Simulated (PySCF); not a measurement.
F₄Si, triplet, at the geometry of the source list (a higher spin typed on purpose: for a closed-shell molecule this is an excited state), with bond 3-2 at 1.25 times its length; PBE/STO-3G (PySCF).

The PySCF input:
```python
from pyscf import gto, scf, dft

mol = gto.M(
    atom='''
F     1.53530000   -0.16180000    0.26350000
Si    0.00000000   -0.00000000    0.00000000
F    -0.38775000    1.85825000   -0.47837500
F    -0.79490000   -0.38270000    1.29400000
F    -0.43020000   -0.94220000   -1.17480000
''',
    basis='sto-3g',
    spin=2,
    verbose=4,
)

mf = dft.UKS(mol)
mf.xc = 'pbe'
mf.kernel()
mo_i, mo_e, stable_i, stable_e = mf.stability(internal=True, external=False, return_status=True, nroots=6, tol=1e-6)
print('internally stable:', stable_i, ' externally stable:', stable_e)
if not stable_i:
    umf = mf.copy()
    umf.scf_summary = {}
    umf.kernel(umf.make_rdm1(mo_i, mf.mo_occ))
```

**Question.** What does PySCF print? Leave out banner, timings and long lists.

**Answer.** 
```
PySCF version 2.14.0

[INPUT] verbose = 4
[INPUT] num. atoms = 5
[INPUT] num. electrons = 50
[INPUT] charge = 0
[INPUT] spin (= nelec alpha-beta = 2S) = 2
[INPUT] symmetry False subgroup None
[INPUT] Mole.unit = angstrom
[INPUT] Symbol           X                Y                Z      unit          X                Y                Z       unit  Magmom
[...]
nuclear repulsion = 256.615613715743
number of shells = 17
number of NR pGTOs = 87
number of NR cGTOs = 29
basis = sto-3g
ecp = {}

******** <class 'pyscf.dft.uks.UKS'> ********
method = UKS
initial guess = minao
damping factor = 0
level_shift factor = 0
DIIS = <class 'pyscf.scf.diis.CDIIS'>
diis_start_cycle = 1
diis_space = 8
diis_damp = 0
SCF conv_tol = 1e-09
SCF conv_tol_grad = None
SCF max_cycles = 50
direct_scf = True
direct_scf_tol = 1e-13
number electrons alpha = 26  beta = 24
XC library pyscf.dft.libxc version 7.1.2
    S. Lehtola, C. Steigemann, M. J. T. Oliveira, and M. A. L. Marques,  SoftwareX 7, 1–5 (2018)
XC functionals = pbe
    J. P. Perdew, K. Burke, and M. Ernzerhof,  Phys. Rev. Lett. 77, 3865 (1996)
    J. P. Perdew, K. Burke, and M. Ernzerhof,  Phys. Rev. Lett. 78, 1396 (1997)
    J. P. Perdew, K. Burke, and M. Ernzerhof,  Phys. Rev. Lett. 77, 3865 (1996)
    J. P. Perdew, K. Burke, and M. Ernzerhof,  Phys. Rev. Lett. 78, 1396 (1997)
radial grids:
    Treutler-Ahlrichs [JCP 102, 346 (1995); DOI:10.1063/1.469408] (M4) radial grids

becke partition: Becke, JCP 88, 2547 (1988); DOI:10.1063/1.454033
pruning grids: <function nwchem_prune>
grids dens level: 3
symmetrized grids: False
atomic radii adjust function: <function treutler_atomic_radii_adjust>
small_rho_cutoff = 0
Set gradient conv threshold to 3.16228e-05
tot grids = 76232
init E= -679.505891209212

cycle= 1 E= -678.771993971952  delta_E= 0.734  |g|= 0.459  |ddm|= 2.32

cycle= 2 E= -677.959820440158  delta_E= 0.812  |g|= 0.964  |ddm|= 2.44

cycle= 3 E= -678.896312685077  delta_E= -0.936  |g|= 0.25  |ddm|=  2.1

cycle= 4 E= -678.965053269224  delta_E= -0.0687  |g|= 0.0951  |ddm|= 0.47

cycle= 5 E= -678.666615256961  delta_E= 0.298  |g|= 0.42  |ddm|= 1.43

cycle= 6 E= -678.716390162284  delta_E= -0.0498  |g|= 0.35  |ddm|= 0.675

cycle= 7 E= -678.944939582954  delta_E= -0.229  |g|= 0.144  |ddm|= 1.43

cycle= 8 E= -678.949232228923  delta_E= -0.00429  |g|= 0.133  |ddm|= 0.0432

cycle= 9 E= -678.948668067169  delta_E= 0.000564  |g|= 0.134  |ddm|= 0.00679

cycle= 10 E= -678.944351526427  delta_E= 0.00432  |g|= 0.145  |ddm|= 0.0407

[...]
SCF not converged.
<class 'pyscf.dft.uks.UKS'> wavefunction has an internal instability
internally stable: False  externally stable: None
[...]

cycle= 20 E= -678.951564039977  delta_E= 0.00865  |g|= 0.128  |ddm|= 0.167

cycle= 21 E= -678.956261471413  delta_E= -0.0047  |g|= 0.118  |ddm|= 0.0666

cycle= 22 E= -678.95998495021  delta_E= -0.00372  |g|= 0.111  |ddm|= 0.0598

cycle= 23 E= -678.971138224019  delta_E= -0.0112  |g|= 0.0853  |ddm|= 0.17

cycle= 24 E= -678.722925142703  delta_E= 0.248  |g|= 0.375  |ddm|= 1.41

cycle= 25 E= -678.72857405672  delta_E= -0.00565  |g|= 0.361  |ddm|= 0.102

cycle= 26 E= -678.727303369905  delta_E= 0.00127  |g|= 0.362  |ddm|= 0.00857

cycle= 27 E= -678.72903429902  delta_E= -0.00173  |g|= 0.359  |ddm|= 0.0291

cycle= 28 E= -678.71132227912  delta_E= 0.0177  |g|= 0.428  |ddm|= 0.619

cycle= 29 E= -678.729194134027  delta_E= -0.0179  |g|= 0.361  |ddm|= 0.315

cycle= 30 E= -678.964179959719  delta_E= -0.235  |g|= 0.137  |ddm|= 1.22

cycle= 31 E= -678.935553536775  delta_E= 0.0286  |g|= 0.221  |ddm|= 1.39

cycle= 32 E= -678.930655201021  delta_E= 0.0049  |g|= 0.183  |ddm|= 1.01

cycle= 33 E= -678.946876546729  delta_E= -0.0162  |g|= 0.141  |ddm|= 0.167

cycle= 34 E= -678.95711924309  delta_E= -0.0102  |g|= 0.118  |ddm|= 0.124

cycle= 35 E= -678.970108425161  delta_E= -0.013  |g|= 0.0878  |ddm|= 0.18

cycle= 36 E= -678.962325402019  delta_E= 0.00778  |g|= 0.108  |ddm|= 0.115

cycle= 37 E= -678.958158354249  delta_E= 0.00417  |g|= 0.117  |ddm|= 0.061

cycle= 38 E= -678.736539390919  delta_E= 0.222  |g|= 0.351  |ddm|= 1.41

cycle= 39 E= -678.715712208141  delta_E= 0.0208  |g|= 0.375  |ddm|= 0.23

cycle= 40 E= -678.743155106455  delta_E= -0.0274  |g|= 0.386  |ddm|=  0.3

cycle= 41 E= -678.694935593351  delta_E= 0.0482  |g|= 0.399  |ddm|= 0.27

cycle= 42 E= -678.737834147441  delta_E= -0.0429  |g|= 0.373  |ddm|= 0.212

cycle= 43 E= -678.73227049574  delta_E= 0.00556  |g|= 0.352  |ddm|= 0.192

cycle= 44 E= -678.95704758385  delta_E= -0.225  |g|= 0.117  |ddm|= 1.42

cycle= 45 E= -678.963720277435  delta_E= -0.00667  |g|= 0.102  |ddm|= 0.107

cycle= 46 E= -678.963971974376  delta_E= -0.000252  |g|= 0.101  |ddm|= 0.0312

cycle= 47 E= -678.957746588869  delta_E= 0.00623  |g|= 0.115  |ddm|= 0.0913

cycle= 48 E= -678.956762171469  delta_E= 0.000984  |g|= 0.116  |ddm|= 0.0215

cycle= 49 E= -678.974381120609  delta_E= -0.0176  |g|= 0.0737  |ddm|= 0.304

cycle= 50 E= -678.964408425139  delta_E= 0.00997  |g|= 0.104  |ddm|= 0.417
SCF not converged.
SCF energy = -678.964408425139 after 50 cycles  <S^2> = 2.0004326  2S+1 = 3.0002884
```

The run did not converge; its last values are not results.
